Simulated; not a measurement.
# AlSiH2 (quartet): one geometry, many settings at scale of all distances = 0.896

Aim: run AlSiH2 (quartet) at one geometry under a spread of methods and options, and see what each costs and gives.

Method: the settings change from run to run; program: unnamed code, Gaussian basis.

17 further runs of the same task are left out: 15 that didn't finish, 2 set aside as unsound or not needed.

## (1) The geometry

The geometry derives from a PBE0/def2-TZVP stationary point (not a proven minimum). All distances are scaled together.

4 atoms, charge 0, spin multiplicity 4.

Atoms are counted from 1 here; the program's logs count them from 0.

Bond lengths: Si1–Al2 2.158 Å, Al2–H3 1.418 Å, Al2–H4 1.418 Å. Angles: Si1–Al2–H3 117.4°, Si1–Al2–H4 117.4°, H3–Al2–H4 125.2°.

## (2) BCCD on ROHF/6-31G

File in.yaml:

```yaml
crystal:
  periodic: [false, false, false]
  atoms:
    - {symbol: Si, position_ang: [0.000000, 0.000000, 1.119398]}
    - {symbol: Al, position_ang: [0.000000, 0.000000, -1.038808]}
    - {symbol: H, position_ang: [0.000000, 1.259301, -1.691678]}
    - {symbol: H, position_ang: [0.000000, -1.259301, -1.691678]}
basis:
  gaussian: {orbitals: 6-31G}
magnetization: {spin_polarized: false, initial_magnetization: 3}
correlation: {method: bccd, electrons: valence}
scf: {lower_state_search: full}
```

Launch:

```sh
$ dft run in.yaml --threads 1 --pin off --events-out ev --progress --plain --max-ram 2393MiB
```

Output, cut to the lines that bear on the results:

```text
Functional definition: HF
  name "HF"
  cite "Fock, Z. Phys. 61, 126 (1930) doi:10.1007/BF01340294"
  parent pbe
[...]
342 factors; integrals over basis functions are off by at most 1.3e-4 eV
[...]
mean field -14471.74417868 eV, -531.8267892661 hartree, gradient 4.2e-6 eV, S^2 3.750000; 5 other end points of the search recorded, 0 dependent functions left out
10 core orbitals not correlated: weight in the atoms' cores, before any rotation towards them, 1.000 or more for the frozen orbitals, at most 0.000 for the correlated occupied ones
reference -14471.74417868 eV, -531.8267892661 hartree; 6, 3 occupied and 14, 17 virtual orbitals, 342 factors
second order -1.35846601 eV of doubles, -0.00935793 eV of singles
cycle   1  -1.72447255 eV  change   -3.6e-1 eV  update   5.7e-2
[...]
cycle  10  -1.91072196 eV  change   -4.8e-6 eV  update   3.4e-6
Total energy: -14473.65490064 eV, -531.8970070030 hartree
```

Wall time 1.4 s (1 thread of Arm Neoverse N1, shared host).

From the report: correlation -1.9107 eV; largest double amplitude 0.06.

## (3) HF/6-31G

Edit in.yaml of step 2 so:

```diff
@@ -10,3 +10,3 @@
 magnetization: {spin_polarized: false, initial_magnetization: 3}
-correlation: {method: bccd, electrons: valence}
-scf: {lower_state_search: full}
+hamiltonian: {xc: hf}
+output: {orbitals: {seedname: orbitals}}
```

Same command.

Output:

```text
Functional definition: HF
  name "HF"
  cite "Fock, Z. Phys. 61, 126 (1930) doi:10.1007/BF01340294"
  parent pbe
  exchange = exact_x
  correlation = 0
342 factors; integrals over basis functions are off by at most 1.3e-4 eV
mean field evaluation 1: about -14470.6755 eV, gradient 7.5e0 eV
mean field evaluation 2: about -14470.6820 eV, gradient 7.5e0 eV
mean field evaluation 4: about -14471.6908 eV, gradient 1.1e0 eV
mean field evaluation 8: about -14471.7442 eV, gradient 5.4e-4 eV
mean field -14471.74417868 eV, -531.8267892661 hartree, gradient 1.8e-5 eV, S^2 3.750000; 0 other end points of the search recorded, 0 dependent functions left out
reference -14471.74417868 eV, -531.8267892661 hartree; 16, 13 occupied and 14, 17 virtual orbitals, 342 factors
Total energy: -14471.74417868 eV, -531.8267892661 hartree
```

Wall time 0.39 s (1 thread of Arm Neoverse N1, shared host).

## (4) MRCISD+Q(3,8)/6-31G

Edit in.yaml of step 3 so:

```diff
@@ -10,3 +10,2 @@
 magnetization: {spin_polarized: false, initial_magnetization: 3}
-hamiltonian: {xc: hf}
-output: {orbitals: {seedname: orbitals}}
+correlation: {method: fic_mrcisd_q, electrons: outside_noble_gas, active_space: {window: {electrons: 3, orbitals: 8}, states: [{multiplicity: 4, weights: [1, 1]}]}}
```

The command is unchanged.

Output, cut to the lines that bear on the results:

```text
Functional definition: HF
  name "HF"
  cite "Fock, Z. Phys. 61, 126 (1930) doi:10.1007/BF01340294"
  parent pbe
[...]
617 factors; integrals over basis functions are off by at most 1.1e-7 eV
[...]
mean field -14471.74436710 eV, -531.8267961905 hartree, gradient 5.2e-6 eV, S^2 3.750000; 0 other end points of the search recorded, 0 dependent functions left out
reference -14471.74436710 eV, -531.8267961905 hartree; 16, 13 occupied and 14, 17 virtual orbitals, 617 factors
state -14471.73263871 eV, -531.8263651797 hartree
state -14468.16349892 eV, -531.6952017120 hartree
contracted CI cycle   1: correlation 0.00000000 eV, 0.0000000000 hartree, residual 8.46e0 eV
contracted CI cycle   2: correlation -1.78751009 eV, -0.0656897844 hartree, residual 1.47e0 eV
contracted CI cycle   3: correlation -1.85902129 eV, -0.0683177724 hartree, residual 3.97e-1 eV
[...]
contracted CI cycle   2: correlation -1.99150061 eV, -0.0731862974 hartree, residual 1.77e0 eV
contracted CI cycle   3: correlation -2.10723242 eV, -0.0774393630 hartree, residual 5.22e-1 eV
contracted CI cycle   4: correlation -2.11705553 eV, -0.0778003557 hartree, residual 1.81e-1 eV
contracted CI cycle   5: correlation -2.11821372 eV, -0.0778429183 hartree, residual 6.54e-2 eV
contracted CI cycle   6: correlation -2.11835662 eV, -0.0778481697 hartree, residual 2.17e-2 eV
contracted CI cycle   7: correlation -2.11837505 eV, -0.0778488473 hartree, residual 8.18e-3 eV
contracted CI cycle   8: correlation -2.11837767 eV, -0.0778489436 hartree, residual 2.72e-3 eV
contracted CI cycle   9: correlation -2.11837795 eV, -0.0778489538 hartree, residual 9.13e-4 eV
contracted CI cycle  10: correlation -2.11837798 eV, -0.0778489549 hartree, residual 2.84e-4 eV
state -14468.16349892 eV, -531.6952017120 hartree; corrected -14470.48423126 eV, -531.7804870525 hartree
Total energy: -14472.09796866 eV, -531.8397908080 hartree
```

Wall time 6.5 s (1 thread of Arm Neoverse N1, shared host).

From the report: 18 determinants; active occupations (of the averaged states) 1.00, 0.99, 0.50, 0.50, 0.00, 0.00, 0.00, 0.00.

## (5) MRCISD+Q(3,4)/STO-3G

File in.yaml:

```yaml
crystal:
  periodic: [false, false, false]
  atoms:
    - {symbol: Si, position_ang: [0.000000, 0.000000, 1.119398]}
    - {symbol: Al, position_ang: [0.000000, 0.000000, -1.038808]}
    - {symbol: H, position_ang: [0.000000, 1.259301, -1.691678]}
    - {symbol: H, position_ang: [0.000000, -1.259301, -1.691678]}
basis:
  gaussian: {orbitals: STO-3G}
magnetization: {spin_polarized: false, initial_magnetization: 3}
correlation: {method: fic_mrcisd_q, electrons: outside_noble_gas, active_space: {window: {electrons: 3, orbitals: 4}}}
accuracy: high
scf: {lower_state_search: light}
```

Same command.

Output, cut to the lines that bear on the results:

```text
Functional definition: HF
  name "HF"
  cite "Fock, Z. Phys. 61, 126 (1930) doi:10.1007/BF01340294"
  parent pbe
[...]
342 factors; integrals over basis functions are off by at most 6.6e-9 eV
[...]
mean field -14303.41023355 eV, -525.6406308831 hartree, gradient 2.0e-8 eV, S^2 3.750000; 0 other end points of the search recorded, 0 dependent functions left out
reference -14303.41023355 eV, -525.6406308831 hartree; 16, 13 occupied and 4, 7 virtual orbitals, 342 factors
state -14303.41023355 eV, -525.6406308831 hartree
contracted CI cycle   1: correlation 0.00000000 eV, 0.0000000000 hartree, residual 6.78e0 eV
contracted CI cycle   2: correlation -1.22838694 eV, -0.0451423876 hartree, residual 1.12e0 eV
contracted CI cycle   3: correlation -1.26632350 eV, -0.0465365303 hartree, residual 2.34e-1 eV
contracted CI cycle   4: correlation -1.26804131 eV, -0.0465996587 hartree, residual 7.17e-2 eV
contracted CI cycle   5: correlation -1.26820699 eV, -0.0466057474 hartree, residual 1.96e-2 eV
contracted CI cycle   6: correlation -1.26821841 eV, -0.0466061668 hartree, residual 5.77e-3 eV
contracted CI cycle   7: correlation -1.26821955 eV, -0.0466062088 hartree, residual 1.51e-3 eV
contracted CI cycle   8: correlation -1.26821965 eV, -0.0466062125 hartree, residual 5.60e-4 eV
contracted CI cycle   9: correlation -1.26821966 eV, -0.0466062129 hartree, residual 1.60e-4 eV
contracted CI cycle  10: correlation -1.26821966 eV, -0.0466062129 hartree, residual 3.75e-5 eV
contracted CI cycle  11: correlation -1.26821966 eV, -0.0466062129 hartree, residual 8.97e-6 eV
contracted CI cycle  12: correlation -1.26821966 eV, -0.0466062129 hartree, residual 2.15e-6 eV
state -14303.41023355 eV, -525.6406308831 hartree; corrected -14304.72847765 eV, -525.6890754603 hartree
WARN: 1 active orbitals are nearly empty or full. The corrections depend on them more than the energy does, and are more stable in an active space without them
Total energy: -14304.72847765 eV, -525.6890754603 hartree
```

Run time: 0.96 s. Hardware: 1 thread of Arm Neoverse N1, shared host.

From the report: 2 determinants; active occupations 1.00, 1.00, 1.00, 0.00. The report marks this result as in doubt.

## (6) MRCISD+Q(relaxed)(3,6)/6-31G

File in.yaml:

```yaml
crystal:
  periodic: [false, false, false]
  atoms:
    - {symbol: Si, position_ang: [0.000000, 0.000000, 1.119398]}
    - {symbol: Al, position_ang: [0.000000, 0.000000, -1.038808]}
    - {symbol: H, position_ang: [0.000000, 1.259301, -1.691678]}
    - {symbol: H, position_ang: [0.000000, -1.259301, -1.691678]}
basis:
  gaussian: {orbitals: 6-31G}
magnetization: {spin_polarized: false, initial_magnetization: 3}
correlation: {method: fic_mrcisd_q_relaxed, electrons: outside_noble_gas, active_space: {window: {electrons: 3, orbitals: 6}, states: [{multiplicity: 4, weights: [1, 1]}], root: 1}}
```

The command is unchanged.

Output, cut to the lines that bear on the results:

```text
Functional definition: HF
  name "HF"
  cite "Fock, Z. Phys. 61, 126 (1930) doi:10.1007/BF01340294"
  parent pbe
[...]
617 factors; integrals over basis functions are off by at most 1.1e-7 eV
[...]
mean field -14471.74436710 eV, -531.8267961905 hartree, gradient 5.2e-6 eV, S^2 3.750000; 0 other end points of the search recorded, 0 dependent functions left out
reference -14471.74436710 eV, -531.8267961905 hartree; 16, 13 occupied and 14, 17 virtual orbitals, 617 factors
state -14471.65605280 eV, -531.8235506998 hartree
state -14468.14962799 eV, -531.6946919647 hartree
contracted CI cycle   1: correlation 0.00000000 eV, 0.0000000000 hartree, residual 8.60e0 eV
contracted CI cycle   2: correlation -1.85290882 eV, -0.0680931430 hartree, residual 1.50e0 eV
contracted CI cycle   3: correlation -1.92640745 eV, -0.0707941681 hartree, residual 4.34e-1 eV
[...]
contracted CI cycle   1: correlation 0.00000000 eV, 0.0000000000 hartree, residual 8.55e0 eV
contracted CI cycle   2: correlation -2.01695432 eV, -0.0741217043 hartree, residual 1.70e0 eV
contracted CI cycle   3: correlation -2.12366793 eV, -0.0780433571 hartree, residual 5.80e-1 eV
contracted CI cycle   4: correlation -2.13693157 eV, -0.0785307868 hartree, residual 2.26e-1 eV
contracted CI cycle   5: correlation -2.13909612 eV, -0.0786103325 hartree, residual 9.13e-2 eV
contracted CI cycle   6: correlation -2.13939432 eV, -0.0786212910 hartree, residual 2.94e-2 eV
contracted CI cycle   7: correlation -2.13942771 eV, -0.0786225180 hartree, residual 1.10e-2 eV
contracted CI cycle   8: correlation -2.13943294 eV, -0.0786227103 hartree, residual 3.95e-3 eV
contracted CI cycle   9: correlation -2.13943360 eV, -0.0786227345 hartree, residual 1.28e-3 eV
state -14468.14962799 eV, -531.6946919647 hartree; corrected -14470.49837974 eV, -531.7810069993 hartree
Total energy: -14470.49837974 eV, -531.7810069993 hartree
```

Run time: 3.9 s. Hardware: 1 thread of Arm Neoverse N1, shared host.

From the report: 6 determinants; active occupations (of the averaged states) 1.00, 1.00, 0.50, 0.50, 0.00, 0.00.

## (7) CCSD(T) on ROHF/6-31G

Edit in.yaml of step 6 so:

```diff
@@ -10,2 +10,3 @@
 magnetization: {spin_polarized: false, initial_magnetization: 3}
-correlation: {method: fic_mrcisd_q_relaxed, electrons: outside_noble_gas, active_space: {window: {electrons: 3, orbitals: 6}, states: [{multiplicity: 4, weights: [1, 1]}], root: 1}}
+correlation: {method: ccsd_t, electrons: all}
+scf: {lower_state_search: full}
```

The command is unchanged.

Output, cut to the lines that bear on the results:

```text
Functional definition: HF
  name "HF"
  cite "Fock, Z. Phys. 61, 126 (1930) doi:10.1007/BF01340294"
  parent pbe
[...]
342 factors; integrals over basis functions are off by at most 1.3e-4 eV
[...]
mean field -14471.74417868 eV, -531.8267892661 hartree, gradient 4.2e-6 eV, S^2 3.750000; 5 other end points of the search recorded, 0 dependent functions left out
reference -14471.74417868 eV, -531.8267892661 hartree; 16, 13 occupied and 14, 17 virtual orbitals, 342 factors
second order -1.54651872 eV of doubles, -0.00947726 eV of singles
cycle   1  -1.89225458 eV  change   -3.4e-1 eV  update   5.7e-2
[...]
cycle   8  -2.09085028 eV  change    3.1e-6 eV  update   2.6e-5
perturbative correction -0.03907239 eV, -0.0014358838 hartree
Total energy: -14473.87410135 eV, -531.9050624804 hartree
```

Run time: 2.1 s. Hardware: 1 thread of Arm Neoverse N1, shared host.

From the report: correlation -2.1299 eV; T1 0.012; largest double amplitude 0.06.

## (8) HF/def2-SVP

Edit in.yaml of step 7 so:

```diff
@@ -8,5 +8,5 @@
 basis:
-  gaussian: {orbitals: 6-31G}
-magnetization: {spin_polarized: false, initial_magnetization: 3}
-correlation: {method: ccsd_t, electrons: all}
-scf: {lower_state_search: full}
+  gaussian: {orbitals: def2-SVP}
+magnetization: {spin_polarized: true, initial_magnetization: 3}
+hamiltonian: {xc: hf}
+output: {orbitals: {seedname: orbitals}}
```

Launched as before.

Output:

```text
Functional definition: HF
  name "HF"
  cite "Fock, Z. Phys. 61, 126 (1930) doi:10.1007/BF01340294"
  parent pbe
  exchange = exact_x
  correlation = 0
426 factors; integrals over basis functions are off by at most 1.0e-3 eV
mean field evaluation 1: about -14467.9942 eV, gradient 7.2e0 eV
mean field evaluation 2: about -14467.9986 eV, gradient 7.2e0 eV
mean field evaluation 4: about -14468.8875 eV, gradient 1.0e0 eV
mean field evaluation 8: about -14468.9584 eV, gradient 1.5e-3 eV
mean field -14468.95821026 eV, -531.7244068151 hartree, gradient 1.8e-5 eV, S^2 3.751311; 0 other end points of the search recorded, 0 dependent functions left out
reference -14468.95821026 eV, -531.7244068151 hartree; 16, 13 occupied and 30, 33 virtual orbitals, 426 factors
Total energy: -14468.95821026 eV, -531.7244068151 hartree
```

Run time: 0.6 s. Hardware: 1 thread of Arm Neoverse N1, shared host.

From the report: ⟨S²⟩ of the determinant 3.751 (pure quartet: 3.75).

## (9) CCSDT(Q)/B/6-31G

Edit in.yaml of step 8 so:

```diff
@@ -8,5 +8,6 @@
 basis:
-  gaussian: {orbitals: def2-SVP}
+  gaussian: {orbitals: 6-31G}
 magnetization: {spin_polarized: true, initial_magnetization: 3}
-hamiltonian: {xc: hf}
-output: {orbitals: {seedname: orbitals}}
+hamiltonian: {xc: {name: B3LYP}}
+correlation: {method: ccsdt_q_b, electrons: outside_noble_gas}
+scf: {lower_state_search: off}
```

The command is unchanged.

Output, cut to the lines that bear on the results:

```text
Functional definition: B3LYP
  name "B3LYP"
  cite "Stephens, Devlin, Chabalowski & Frisch, J. Phys. Chem. 98, 11623 (1994) doi:10.1021/j100096a001"
  cite "Becke, Phys. Rev. A 38, 3098 (1988) doi:10.1103/PhysRevA.38.3098"
  cite "Lee, Yang & Parr, Phys. Rev. B 37, 785 (1988) doi:10.1103/PhysRevB.37.785"
  cite "Vosko, Wilk & Nusair, Can. J. Phys. 58, 1200 (1980) doi:10.1139/p80-159"
[...]
617 factors; integrals over basis functions are off by at most 1.1e-7 eV
[...]
mean field -14502.07062584 eV, -532.9412656431 hartree, gradient 6.7e-6 eV, S^2 3.750587; 0 other end points of the search recorded, 0 dependent functions left out
10 core orbitals not correlated: weight in the atoms' cores, before any rotation towards them, 1.000 or more for the frozen orbitals, at most 0.000 for the correlated occupied ones
reference -14471.38021852 eV, -531.8134139768 hartree; 6, 3 occupied and 14, 17 virtual orbitals, 617 factors
second order -1.53288650 eV of doubles, -0.15203840 eV of singles
cycle   1  -2.02948378 eV  change   -3.5e-1 eV  update   5.8e-2
[...]
cycle  13  -2.23920691 eV  change   -1.0e-6 eV  update   5.5e-7
perturbative correction -0.00123672 eV, -0.0000454485 hartree
Total energy: -14473.62066214 eV, -531.8957487613 hartree
Checks for a lower state left out: stability, starts, cluster_reference, orbital_swaps, neighbouring_geometries, increment
```

Wall time 6.5 s (1 thread of Arm Neoverse N1, shared host).

From the report: ⟨S²⟩ of the determinant 3.751 (pure quartet: 3.75); correlation -2.2404 eV; T1 0.029; largest double amplitude 0.07. The orbitals are Kohn-Sham ones, so correlation energy and T1 don't compare with those on Hartree-Fock orbitals.

## (10) The runs in one table

Where basis and cores are those of an earlier FCI/6-31G run (-14473.7062 eV), and the state is the same kind, the miss against it is given. † marks a result that the program doubts.

| level | correlated | functions | energy (eV) | from FCI (meV) | time |
| --- | --- | --- | --- | --- | --- |
| BCCD on ROHF/6-31G | valence | 30 | -14473.6549 | 51.3 | 1.4 s |
| HF/6-31G |  | 30 | -14471.7442 | 1962.1 | 0.39 s |
| MRCISD+Q(3,8)/6-31G (mean of several states) | outside noble gas | 30 | -14472.0980 |  | 6.5 s |
| MRCISD+Q(3,4)/STO-3G † | outside noble gas | 20 | -14304.7285 |  | 0.96 s |
| MRCISD+Q(relaxed)(3,6)/6-31G (excited root 1 of an average) | outside noble gas | 30 | -14470.4984 |  | 3.9 s |
| CCSD(T) on ROHF/6-31G | all | 30 | -14473.8741 |  | 2.1 s |
| HF/def2-SVP |  | 46 | -14468.9582 |  | 0.6 s |
| CCSDT(Q)/B/6-31G (on B3LYP orbitals) | outside noble gas | 30 | -14473.6207 | 85.6 | 6.5 s |

## (11) What came out

```
quantity                                        value
    runs                                            8
quickest                             HF/6-31G, 0.39 s
 slowest  CCSDT(Q)/B/6-31G (on B3LYP orbitals), 6.5 s
```

**Reading.** Total energies in different bases, with other cores or another treatment of relativity can't be set against each other. CCSDT(Q)/B/6-31G (on B3LYP orbitals) took 17 times as long as HF/6-31G; the jobs differ in more than the method. Among the correlated runs with a miss given, it spans +51 to +86 meV. Hartree-Fock, CASSCF and CASCI lack dynamic correlation by design. Cores frozen from Kohn-Sham orbitals shift the total energy.
